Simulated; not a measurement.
Results of PBEsol (PAW) for chalcopyrite AgAlSe2.

Numerical settings: plane-wave cutoff 520 eV, 8×8×8 k mesh, Fermi–Dirac smearing 0.01 eV, no spin polarisation, scalar-relativistic PAW data made under PBE.

Response to compression and expansion:

Shape and atoms are relaxed at each volume.

```json
[
 {"V (Å³/atom)": "23.086", "P (GPa)": "2.78", "direct gap at Γ (eV)": "1.205", "c (Å)": "10.833", "a (Å)": "5.839"},
 {"V (Å³/atom)": "23.567", "P (GPa)": "1.31", "direct gap at Γ (eV)": "1.139", "c (Å)": "10.944", "a (Å)": "5.870"},
 {"V (Å³/atom)": "24.048", "P (GPa)": "0.00", "direct gap at Γ (eV)": "1.075", "c (Å)": "11.029", "a (Å)": "5.907"},
 {"V (Å³/atom)": "24.529", "P (GPa)": "-1.17", "direct gap at Γ (eV)": "1.015", "c (Å)": "11.115", "a (Å)": "5.942"},
 {"V (Å³/atom)": "25.010", "P (GPa)": "-2.21", "direct gap at Γ (eV)": "0.959", "c (Å)": "11.198", "a (Å)": "5.978"}
]
```

A straight line through the gaps at Γ against ln V gives a volume deformation potential dE_g(Γ)/d ln V of -3.1 eV: the gap at Γ widens under compression.

Measured, for comparison: band gap 2.55 eV (temperature not stated, not corrected to a static lattice, direct or pseudo-direct at Γ; as tabulated in Ghosh et al. (2024), arXiv:2401.16805).

Note: the bulk modulus comes from volumes at which shape and atoms were relaxed.

Spin–orbit coupling is not included.
